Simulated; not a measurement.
For tetradymite Bi₂Se₃, LDA (PAW) gives:

equilibrium lattice constant a: 4.104 Å
lattice parameter c: 27.918 Å
enthalpy of formation: -0.366 eV/atom

Problem. What does r²SCAN+rVV10 (plane waves, PAW) give for the same quantities?

Solution. 
- lattice constant a: 4.144 Å (increases by 1.0 %)
- lattice parameter c: 29.286 Å (rises by 4.9 %)
- formation enthalpy: -0.439 eV/atom (moves by -0.073 eV/atom)

For comparison: lattice constant a 4.143 Å (measured, temperature not stated, not corrected to a static lattice; as tabulated in Luo et al. (2012), arXiv:1308.1523); lattice parameter c 28.636 Å (measured, temperature not stated, no zero-point or thermal correction; as tabulated in Luo et al. (2012), arXiv:1308.1523); formation enthalpy -0.291 ± 0.007 eV/atom (measured, 298 K, copied from a table, unchecked, no zero-point or thermal correction; as tabulated in Wang et al. (2021), doi:10.1038/s41598-021-94550-5).

Changes are worked out from the printed values.

Unless a cell is named, each level is at its own relaxed cell (LDA 27.14, r²SCAN+rVV10 29.04 Å³/atom).

Levels without +SOC leave out spin–orbit coupling, which shifts energies and cells of such heavy elements.

Caveats: LDA has no dispersion term either, though it tends to give short spacings of layers, chains or molecules (LDA); the gap of the solid is closed in this run (LDA). The program's density-functional and Hartree–Fock values are scalar-relativistic unless marked +SOC, with PAW data made under PBE.
